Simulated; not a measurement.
**CHSi (quartet): one geometry, many settings at distance C2–H3 = 2.895 Å**

What do other methods and options give for CHSi (quartet) at this geometry, and how long do they take?

Method: the settings change from run to run; program: unnamed code, Gaussian basis.

18 further runs of the same task are left out: 2 for a mislabelled method, 13 that didn't finish, 3 set aside as unsound or not needed.

## (1) The geometry

The geometry derives from a PBE0/def2-TZVP stationary point (not a proven minimum). One bond is set to the value named and the two fragments are kept rigid.

3 atoms, charge 0, spin multiplicity 4.

Atoms are counted from 1 here; the program's logs count them from 0.

Bond lengths: Si1–C2 1.893 Å.

## (2) NEVPT4(SD)(9,6)/STO-3G

in.yaml

```yaml
crystal:
  periodic: [false, false, false]
  atoms:
    - {symbol: Si, position_ang: [0.000000, 0.003016, 0.650007]}
    - {symbol: C, position_ang: [0.000000, -0.156560, -1.235780]}
    - {symbol: H, position_ang: [0.000000, 1.781542, -3.386312]}
basis:
  gaussian: {orbitals: STO-3G, fitting: {mean_field: def2-universal-jkfit}}
magnetization: {spin_polarized: false, initial_magnetization: 3}
correlation: {method: fic_nevpt4_sd, electrons: all, active_space: {window: {electrons: 9, orbitals: 6}}}
scf: {lower_state_search: off}
```

The run is started by

```console
$ dft run in.yaml --threads 1 --pin off --events-out ev --progress --plain --max-ram 2393MiB
```

The program printed:

```text
Functional definition: HF
  name "HF"
  cite "Fock, Z. Phys. 61, 126 (1930) doi:10.1007/BF01340294"
  parent pbe
  exchange = exact_x
  correlation = 0
these checks for a lower state are left out or cut short: stability, starts, cluster_reference, orbital_swaps, neighbouring_geometries, increment
221 factors; integrals over basis functions are off by at most 7.8e-3 eV
mean field evaluation 1: about -8785.8239 eV, gradient 9.0e0 eV
mean field evaluation 2: about -8779.7080 eV, gradient 9.6e0 eV
mean field evaluation 4: about -8794.3969 eV, gradient 2.5e0 eV
mean field evaluation 8: about -8794.4632 eV, gradient 2.9e-1 eV
mean field evaluation 16: about -8794.6600 eV, gradient 1.8e-3 eV
mean field -8794.66001938 eV, -323.1977944775 hartree, gradient 1.1e-6 eV, S^2 3.750000; 0 other end points of the search recorded, 0 dependent functions left out
reference -8794.66001938 eV, -323.1977944775 hartree; 12, 9 occupied and 3, 6 virtual orbitals, 221 factors
state -8794.67206972 eV, -323.1982373194 hartree
state -8794.67206972 eV, -323.1982373194 hartree; corrected -8796.75013226 eV, -323.2746047093 hartree
Total energy: -8796.75013226 eV, -323.2746047093 hartree
Checks for a lower state left out: stability, starts, cluster_reference, orbital_swaps, neighbouring_geometries, increment
```

Wall time 0.57 s (1 thread of Arm Neoverse V2, shared host).

From the report: 10 determinants; active occupations 2.00, 2.00, 2.00, 1.00, 1.00, 1.00.

## (3) CISDT/6-31G

in.yaml

```yaml
crystal:
  periodic: [false, false, false]
  atoms:
    - {symbol: Si, position_ang: [0.000000, 0.003016, 0.650007]}
    - {symbol: C, position_ang: [0.000000, -0.156560, -1.235780]}
    - {symbol: H, position_ang: [0.000000, 1.781542, -3.386312]}
basis:
  gaussian: {orbitals: 6-31G}
magnetization: {spin_polarized: false, initial_magnetization: 3}
hamiltonian: {pseudopotentials: {relativity: none}}
correlation: {active_space: {ras: {orbitals: [3, 3, 12], electrons: 9, max_holes: 3, max_particles: 3}, fixed_orbitals: true}}
scf: {lower_state_search: off}
```

Same command.

The program printed:

```text
Functional definition: HF
  name "HF"
  cite "Fock, Z. Phys. 61, 126 (1930) doi:10.1007/BF01340294"
  parent pbe
  exchange = exact_x
  correlation = 0
these checks for a lower state are left out or cut short: stability, starts, cluster_reference, orbital_swaps, neighbouring_geometries, increment
299 factors; integrals over basis functions are off by at most 1.9e-4 eV
mean field evaluation 1: about -8895.2868 eV, gradient 1.0e1 eV
mean field evaluation 2: about -8895.2888 eV, gradient 1.0e1 eV
mean field evaluation 4: about -8898.6143 eV, gradient 4.9e0 eV
mean field evaluation 8: about -8898.9261 eV, gradient 6.4e-1 eV
mean field evaluation 16: about -8898.9266 eV, gradient 1.3e-1 eV
mean field -8899.04069372 eV, -327.0337135078 hartree, gradient 2.5e-6 eV, S^2 3.750000; 0 other end points of the search recorded, 0 dependent functions left out
reference -8899.04069372 eV, -327.0337135078 hartree; 12, 9 occupied and 12, 15 virtual orbitals, 299 factors
state -8902.97828220 eV, -327.1784172156 hartree
Total energy: -8902.97828220 eV, -327.1784172156 hartree
Checks for a lower state left out: stability, starts, cluster_reference, orbital_swaps, neighbouring_geometries, increment
```

Run time: 3.5 s. Hardware: 1 thread of Arm Neoverse V2, shared host.

From the report: 123,242 determinants.

## (4) NEVPT4(SD)(3,5)/def2-SVP

in.yaml

```yaml
crystal:
  periodic: [false, false, false]
  atoms:
    - {symbol: Si, position_ang: [0.000000, 0.003016, 0.650007]}
    - {symbol: C, position_ang: [0.000000, -0.156560, -1.235780]}
    - {symbol: H, position_ang: [0.000000, 1.781542, -3.386312]}
basis:
  gaussian: {orbitals: def2-SVP}
magnetization: {spin_polarized: false, initial_magnetization: 3}
correlation: {method: fic_nevpt4_sd, electrons: outside_noble_gas, active_space: {window: {electrons: 3, orbitals: 5}}}
```

Launched as before.

The program printed:

```text
Functional definition: HF
  name "HF"
  cite "Fock, Z. Phys. 61, 126 (1930) doi:10.1007/BF01340294"
  parent pbe
  exchange = exact_x
  correlation = 0
362 factors; integrals over basis functions are off by at most 1.1e-3 eV
mean field evaluation 1: about -8892.9071 eV, gradient 1.2e1 eV
mean field evaluation 2: about -8892.9174 eV, gradient 1.2e1 eV
mean field evaluation 4: about -8896.3926 eV, gradient 5.5e0 eV
mean field evaluation 8: about -8896.8213 eV, gradient 6.5e-1 eV
mean field evaluation 16: about -8896.7985 eV, gradient 3.7e-1 eV
mean field evaluation 32: about -8894.6857 eV, gradient 1.3e1 eV
mean field evaluation 64: about -8896.7717 eV, gradient 8.3e-2 eV
mean field evaluation 96: about -8893.5267 eV, gradient 4.2e0 eV
mean field evaluation 128: about -8895.2221 eV, gradient 1.1e1 eV
mean field evaluation 160: about -8896.9552 eV, gradient 1.0e-1 eV
mean field evaluation 192: about -8896.6395 eV, gradient 2.6e0 eV
mean field evaluation 224: about -8896.8308 eV, gradient 1.1e0 eV
mean field evaluation 256: about -8896.8929 eV, gradient 1.7e0 eV
mean field evaluation 288: about -8896.7776 eV, gradient 4.7e-1 eV
mean field evaluation 320: about -8896.7730 eV, gradient 2.0e-1 eV
mean field evaluation 352: about -8896.7809 eV, gradient 1.5e-1 eV
mean field evaluation 384: about -8896.7397 eV, gradient 2.2e-6 eV
mean field -8896.95550820 eV, -326.9570843534 hartree, gradient 1.6e-6 eV, S^2 3.750000; 17 other end points of the search recorded, 0 dependent functions left out
reference -8896.95550820 eV, -326.9570843534 hartree; 12, 9 occupied and 25, 28 virtual orbitals, 362 factors
state -8897.42952172 eV, -326.9745040288 hartree
state -8897.42952172 eV, -326.9745040288 hartree; corrected -8902.10886218 eV, -327.1464666191 hartree
Total energy: -8902.10886218 eV, -327.1464666191 hartree
```

Wall time 2.4 s (1 thread of Arm Neoverse V2, shared host).

From the report: 6 determinants; active occupations 1.00, 0.96, 0.96, 0.04, 0.04.

## (5) CCSD(T) on UHF/6-31G

in.yaml

```yaml
crystal:
  periodic: [false, false, false]
  atoms:
    - {symbol: Si, position_ang: [0.000000, 0.003016, 0.650007]}
    - {symbol: C, position_ang: [0.000000, -0.156560, -1.235780]}
    - {symbol: H, position_ang: [0.000000, 1.781542, -3.386312]}
basis:
  gaussian: {orbitals: 6-31G}
magnetization: {spin_polarized: true, initial_magnetization: 3}
hamiltonian: {pseudopotentials: {relativity: none}}
correlation: {method: ccsd_t, electrons: valence}
```

The command is unchanged.

The program printed:

```text
Functional definition: HF
  name "HF"
  cite "Fock, Z. Phys. 61, 126 (1930) doi:10.1007/BF01340294"
  parent pbe
  exchange = exact_x
  correlation = 0
299 factors; integrals over basis functions are off by at most 1.9e-4 eV
mean field evaluation 1: about -8894.9878 eV, gradient 1.1e1 eV
mean field evaluation 2: about -8894.9906 eV, gradient 1.1e1 eV
mean field evaluation 4: about -8898.6328 eV, gradient 4.5e0 eV
mean field evaluation 8: about -8899.2525 eV, gradient 1.4e0 eV
mean field evaluation 16: about -8900.1475 eV, gradient 1.0e-4 eV
mean field evaluation 32: about -8898.6283 eV, gradient 4.5e0 eV
mean field evaluation 64: about -8899.0913 eV, gradient 6.8e-6 eV
mean field evaluation 96: about -8900.1473 eV, gradient 6.2e-3 eV
mean field evaluation 128: about -8900.1475 eV, gradient 3.9e-3 eV
mean field evaluation 160: about -8900.1473 eV, gradient 1.0e-2 eV
mean field evaluation 192: about -8900.1474 eV, gradient 4.7e-3 eV
mean field evaluation 224: about -8899.2016 eV, gradient 1.8e0 eV
mean field evaluation 256: about -8899.0117 eV, gradient 9.4e-1 eV
mean field evaluation 288: about -8899.0913 eV, gradient 2.3e-3 eV
mean field evaluation 320: about -8899.0655 eV, gradient 4.7e-2 eV
mean field evaluation 352: about -8899.0642 eV, gradient 3.9e-1 eV
mean field evaluation 384: about -8900.1470 eV, gradient 2.7e-2 eV
mean field evaluation 416: about -8899.3304 eV, gradient 7.4e-4 eV
mean field evaluation 448: about -8899.0144 eV, gradient 2.2e-1 eV
mean field evaluation 480: about -8897.7681 eV, gradient 8.5e-2 eV
mean field evaluation 512: about -8899.1589 eV, gradient 2.4e-3 eV
mean field evaluation 544: about -8899.2215 eV, gradient 1.2e-1 eV
mean field evaluation 576: about -8899.1935 eV, gradient 5.9e-1 eV
mean field evaluation 608: about -8899.3347 eV, gradient 9.5e-6 eV
mean field -8900.14745254 eV, -327.0743861443 hartree, gradient 1.9e-6 eV, S^2 4.467439; 22 other end points of the search recorded, 0 dependent functions left out
determinant -8900.14745254 eV, -327.0743861443 hartree, with singles and doubles -8902.94053439 eV, -327.1770300091 hartree
determinant -8900.14703661 eV, -327.0743708589 hartree, with singles and doubles -8902.93227088 eV, -327.1767263307 hartree
determinant -8899.33467649 eV, -327.0445171753 hartree, with singles and doubles -8901.50888693 eV, -327.1244179352 hartree
determinant -8899.33041030 eV, -327.0443603958 hartree, with singles and doubles -8901.49839498 eV, -327.1240323633 hartree
determinant -8899.22458041 eV, -327.0404712191 hartree, with singles and doubles -8902.57125826 eV, -327.1634593617 hartree
determinant -8899.15899810 eV, -327.0380611135 hartree, with singles and doubles -8902.52449905 eV, -327.1617409922 hartree
determinant -8899.01435493 eV, -327.0327455752 hartree, with singles and doubles -8902.29870701 eV, -327.1534432877 hartree
determinant -8897.76503949 eV, -326.9868340796 hartree, with singles and doubles -8900.44630033 eV, -327.0853685979 hartree
determinant -8897.71643818 eV, -326.9850480143 hartree, with singles and doubles -8900.39070296 eV, -327.0833254324 hartree
determinant -8900.14745254 eV, -327.0743861443 hartree, with singles and doubles -8902.98792074 eV, -327.1787714253 hartree
determinant -8900.14703661 eV, -327.0743708589 hartree, with singles and doubles -8902.97807949 eV, -327.1784097659 hartree
determinant -8899.22458041 eV, -327.0404712191 hartree, with singles and doubles -8902.92377080 eV, -327.1764139585 hartree
determinant -8899.15899810 eV, -327.0380611135 hartree, with singles and doubles -8902.91611865 eV, -327.1761327471 hartree
determinant -8899.09130187 eV, -327.0355733229 hartree, with singles and doubles -8902.80886252 eV, -327.1721911569 hartree
determinant -8899.04757587 eV, -327.0339664222 hartree, with singles and doubles -8902.77342159 eV, -327.1708887267 hartree
6 core orbitals not correlated: weight in the atoms' cores, before any rotation towards them, 1.000 or more for the frozen orbitals, at most 0.000 for the correlated occupied ones
reference -8900.14745254 eV, -327.0743861443 hartree; 6, 3 occupied and 12, 15 virtual orbitals, 299 factors
second order -1.77359405 eV of doubles, -0.00000000 eV of singles
cycle   1  -2.84046842 eV  change   -2.2e-7 eV  update   5.6e-6
cycle   2  -2.84046943 eV  change   -1.0e-6 eV  update   4.9e-6
cycle   3  -2.84047295 eV  change   -3.5e-6 eV  update   3.6e-6
cycle   4  -2.84047855 eV  change   -5.6e-6 eV  update   2.2e-6
cycle   5  -2.84048173 eV  change   -3.2e-6 eV  update   1.3e-6
perturbative correction -0.13163305 eV, -0.0048374252 hartree
Total energy: -8903.11956732 eV, -327.1836093477 hartree
```

It took 2.4 s on 1 thread of Arm Neoverse V2, shared host.

From the report: ⟨S²⟩ of the determinant 4.467 (pure quartet: 3.75); correlation -2.9721 eV; T1 0.098; largest double amplitude 0.17. The determinant is far from a pure spin state, so its energy mixes those of several spin states (harmless only where they are near-degenerate, as at dissociation).

## (6) MP2 on ROHF/def2-SVPD

in.yaml

```yaml
crystal:
  periodic: [false, false, false]
  atoms:
    - {symbol: Si, position_ang: [0.000000, 0.003016, 0.650007]}
    - {symbol: C, position_ang: [0.000000, -0.156560, -1.235780]}
    - {symbol: H, position_ang: [0.000000, 1.781542, -3.386312]}
basis:
  gaussian: {orbitals: def2-SVPD}
magnetization: {spin_polarized: false, initial_magnetization: 3}
correlation: {method: mp2, electrons: outside_noble_gas}
```

Launched as before.

The program printed:

```text
Functional definition: HF
  name "HF"
  cite "Fock, Z. Phys. 61, 126 (1930) doi:10.1007/BF01340294"
  parent pbe
  exchange = exact_x
  correlation = 0
511 factors; integrals over basis functions are off by at most 6.3e-4 eV
mean field evaluation 1: about -8893.0178 eV, gradient 1.2e1 eV
mean field evaluation 2: about -8893.0220 eV, gradient 1.2e1 eV
mean field evaluation 4: about -8896.5286 eV, gradient 5.5e0 eV
mean field evaluation 8: about -8896.9745 eV, gradient 1.5e0 eV
mean field evaluation 16: about -8897.0898 eV, gradient 4.0e-1 eV
mean field evaluation 32: about -8890.5774 eV, gradient 1.8e1 eV
mean field evaluation 64: about -8897.1242 eV, gradient 1.5e0 eV
mean field evaluation 96: about -8896.8518 eV, gradient 4.8e-1 eV
mean field evaluation 128: about -8896.4124 eV, gradient 4.9e0 eV
mean field evaluation 160: about -8897.1528 eV, gradient 1.6e-1 eV
mean field evaluation 192: about -8896.8277 eV, gradient 8.3e-3 eV
mean field evaluation 224: about -8897.0013 eV, gradient 6.9e-1 eV
mean field -8897.15534364 eV, -326.9644281705 hartree, gradient 1.4e-6 eV, S^2 3.750000; 15 other end points of the search recorded, 0 dependent functions left out
mean field evaluation 256: about -8897.1535 eV, gradient 3.8e-1 eV
unrestricted determinant -8897.90222295 eV, -326.9918754786 hartree, S^2 4.4846
6 core orbitals not correlated: weight in the atoms' cores, before any rotation towards them, 1.000 or more for the frozen orbitals, at most 0.000 for the correlated occupied ones
reference -8897.15534364 eV, -326.9644281705 hartree; 6, 3 occupied and 40, 43 virtual orbitals, 511 factors
second order -4.43562388 eV of doubles, -0.05601249 eV of singles
Total energy: -8901.64698002 eV, -327.1294927626 hartree
```

It took 2 s on 1 thread of Arm Neoverse V2, shared host.

## (7) MP2 on ROHF/6-31G

in.yaml, as its differences from that of step 6:

```diff
@@ -7,3 +7,3 @@
 basis:
-  gaussian: {orbitals: def2-SVPD}
+  gaussian: {orbitals: 6-31G}
 magnetization: {spin_polarized: false, initial_magnetization: 3}
```

Same command.

The program printed:

```text
Functional definition: HF
  name "HF"
  cite "Fock, Z. Phys. 61, 126 (1930) doi:10.1007/BF01340294"
  parent pbe
  exchange = exact_x
  correlation = 0
299 factors; integrals over basis functions are off by at most 1.9e-4 eV
mean field evaluation 1: about -8895.2868 eV, gradient 1.0e1 eV
mean field evaluation 2: about -8895.2888 eV, gradient 1.0e1 eV
mean field evaluation 4: about -8898.6143 eV, gradient 4.9e0 eV
mean field evaluation 8: about -8898.9261 eV, gradient 6.4e-1 eV
mean field evaluation 16: about -8898.9266 eV, gradient 1.3e-1 eV
mean field evaluation 32: about -8896.9287 eV, gradient 1.2e1 eV
mean field evaluation 64: about -8898.9766 eV, gradient 7.3e-3 eV
mean field evaluation 96: about -8899.0407 eV, gradient 8.7e-3 eV
mean field evaluation 128: about -8898.6229 eV, gradient 3.0e0 eV
mean field evaluation 160: about -8896.6990 eV, gradient 2.1e0 eV
mean field evaluation 192: about -8898.9286 eV, gradient 1.3e-1 eV
mean field -8899.04069372 eV, -327.0337135078 hartree, gradient 2.5e-6 eV, S^2 3.750000; 16 other end points of the search recorded, 0 dependent functions left out
mean field evaluation 224: about -8899.0666 eV, gradient 8.8e-1 eV
unrestricted determinant -8900.14745254 eV, -327.0743861443 hartree, S^2 4.4674
6 core orbitals not correlated: weight in the atoms' cores, before any rotation towards them, 1.000 or more for the frozen orbitals, at most 0.000 for the correlated occupied ones
reference -8899.04069372 eV, -327.0337135078 hartree; 6, 3 occupied and 12, 15 virtual orbitals, 299 factors
second order -3.07398529 eV of doubles, -0.05445004 eV of singles
Total energy: -8902.16912905 eV, -327.1486813856 hartree
```

Run time: 0.57 s. Hardware: 1 thread of Arm Neoverse V2, shared host.

## (8) CASSCF(5,9)/6-31G

in.yaml, as its differences from that of step 7:

```diff
@@ -9,2 +9,2 @@
 magnetization: {spin_polarized: false, initial_magnetization: 3}
-correlation: {method: mp2, electrons: outside_noble_gas}
+correlation: {active_space: {window: {electrons: 5, orbitals: 9}}}
```

The command is unchanged.

The program printed:

```text
Functional definition: HF
  name "HF"
  cite "Fock, Z. Phys. 61, 126 (1930) doi:10.1007/BF01340294"
  parent pbe
  exchange = exact_x
  correlation = 0
299 factors; integrals over basis functions are off by at most 1.9e-4 eV
mean field evaluation 1: about -8895.2868 eV, gradient 1.0e1 eV
mean field evaluation 2: about -8895.2888 eV, gradient 1.0e1 eV
mean field evaluation 4: about -8898.6143 eV, gradient 4.9e0 eV
mean field evaluation 8: about -8898.9261 eV, gradient 6.4e-1 eV
mean field evaluation 16: about -8898.9266 eV, gradient 1.3e-1 eV
mean field evaluation 32: about -8896.9287 eV, gradient 1.2e1 eV
mean field evaluation 64: about -8898.9766 eV, gradient 7.3e-3 eV
mean field evaluation 96: about -8899.0407 eV, gradient 8.7e-3 eV
mean field evaluation 128: about -8898.6229 eV, gradient 3.0e0 eV
mean field evaluation 160: about -8896.6990 eV, gradient 2.1e0 eV
mean field evaluation 192: about -8898.9286 eV, gradient 1.3e-1 eV
mean field -8899.04069372 eV, -327.0337135078 hartree, gradient 2.5e-6 eV, S^2 3.750000; 16 other end points of the search recorded, 0 dependent functions left out
reference -8899.04069372 eV, -327.0337135078 hartree; 12, 9 occupied and 12, 15 virtual orbitals, 299 factors
state -8901.03494984 eV, -327.1070010684 hartree
Total energy: -8901.03494984 eV, -327.1070010684 hartree
```

Run time: 11 s. Hardware: 1 thread of Arm Neoverse V2, shared host.

From the report: 1,134 determinants; active occupations 1.78, 1.00, 0.99, 0.97, 0.21, 0.03, 0.01, 0.00, 0.00.

(Part 1 of 2 ends here.)
